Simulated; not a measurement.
## Property card for Ni3P

Ni3P:
```
Ni3P
1.0
   -4.41652     4.41652     2.16163
    4.41652    -4.41652     2.16163
    4.41652     4.41652    -2.16163
Ni P
12 4
Direct
  0.00841   0.61027   0.66718
  0.65877   0.99159   0.60186
  0.94309   0.34123   0.33282
  0.38973   0.05691   0.39814
  0.97528   0.58663   0.05202
  0.07674   0.02472   0.61135
  0.53461   0.92326   0.94798
  0.41337   0.46539   0.38865
  0.35342   0.16435   0.03537
  0.68195   0.64658   0.81093
  0.12898   0.31805   0.96463
  0.83565   0.87102   0.18907
  0.52822   0.19436   0.76286
  0.23463   0.47178   0.66614
  0.43151   0.76537   0.23714
  0.80564   0.56849   0.33386
```

Space group I-4 (No. 82); conventional cell a = b = 8.833 Å, c = 4.323 Å, α = β = γ = 90.00°.

Method: DFT-PBEsol with PAW potentials. Structure relaxed to zero pressure with the same functional. Other levels are named where they apply.

### Cell and energy

| Quantity | Result |
|---|---|
| Volume per atom | 10.54 Å³ |
| Density | 8.15 g/cm³ |
| Formation energy from the elements (no fitted shifts) | -0.51 eV/atom |

### Electronic structure

| Property | Result |
|---|---|
| Electronic character | metallic (no gap) |
| Density of states at the Fermi level | 0.53 states/eV per atom (mean over ±0.08 eV) |

### Mechanics

| Item | Value |
|---|---|
| Bulk modulus (Birch–Murnaghan fit) | 229 GPa |
| Pressure derivative B′ | 4.8 |

Measured values beside these (the calculation is for a static lattice, so differences also hold thermal and zero-point effects unless the basis says static lattice):

```tsv
quantity	measured	PBEsol	basis and source
ΔH_f (eV/atom)	-0.57	-0.51	room temperature; 298 K; as given in Amanda Wang, Ryan Kingsbury, Matthew McDermott et al., Scientific Reports (2021), doi:10.1038/s41598-021-94550-5
```

The first step of the workflow began from a Materials Project structure, measured or hypothetical; the Crystallography Open Database files this formula in space group No. 82, but the cells were not matched. Its standing as an ambient phase is unchecked. The cell was relaxed with PBEsol under the symmetry of its start; whether a distortion lowers the energy is not shown. The run is not spin-polarised. The references are the lowest solids computed at this level, not always the standard phases.

Potentials: the later of the program's two PAW sets.
